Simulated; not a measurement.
# CrCl2, first-principles data

CrCl2:
```
CrCl2
1.0
    6.04677     0.00000     0.00000
    0.00000     6.64517     0.00000
    0.00000     0.00000     3.48815
Cr Cl
2 4
Cartesian
  0.00000   0.00000   0.00000
  3.02338   3.32258   1.74408
  1.70588   2.36443   0.00000
  4.34088   4.28074   0.00000
  4.72927   0.95816   1.74408
  1.31750   5.68701   1.74408
```
The run is spin-polarised; directions of the spins, atom by atom: ↑ ↑ 0 0 0 0.

Space group Pnnm (No. 58); conventional cell a = 6.0468 Å, b = 6.6452 Å, c = 3.4882 Å, α = β = γ = 90.00°.

Method: r²SCAN in a plane-wave PAW code. Structure relaxed to zero pressure with the same functional. Other levels are named where they apply.

Cell and energy:

* **Volume per atom**: 23.36 Å³
* **Density**: 2.91 g/cm³
* **Formation energy from the elements (no fitted shifts)**: -1.33 eV/atom

Electronic structure:

- Band gap = 1.07 eV (indirect)
- Valence-band maximum = at Γ
- Conduction-band minimum = on the S–R line, 46 % of the way from S (k = -0.500, -0.500, 0.229 in fractions of the reciprocal vectors) (2 equivalent valleys)
- Smallest direct gap on the standard path = 1.25 eV
- Hole effective mass = 3.0, 3.9, 8.0 mₑ (principal values)

Magnetism:

- Magnetic order = ferromagnetic
- Net moment = 1.33 μB per atom

Measured values beside these (the calculation is for a static lattice, so differences also hold thermal and zero-point effects unless the basis says static lattice):

```tsv
quantity	measured	r²SCAN	basis and source
ΔH_f (eV/atom)	-1.37	-1.33	room temperature; 298 K; as given in Amanda Wang, Ryan Kingsbury, Matthew McDermott et al., Scientific Reports (2021), doi:10.1038/s41598-021-94550-5
```

The workflow started from an entry of the Crystallography Open Database (COD). Whether it is the stable phase at ambient conditions was not checked. The cell was relaxed with r²SCAN under the symmetry of its start; whether a distortion lowers the energy is not shown. The final state is ferromagnetic, chosen from 2 collinear starts compared on coarse meshes (ties went to the first, and starts can fall back to one state), not a proven ground state. Other orbital occupations within this spin state were not tried. No Hubbard U is applied. The references are the lowest solids computed at this level, not always the standard phases (solids in place of the gases).

Potentials: the later of the program's two PAW sets.
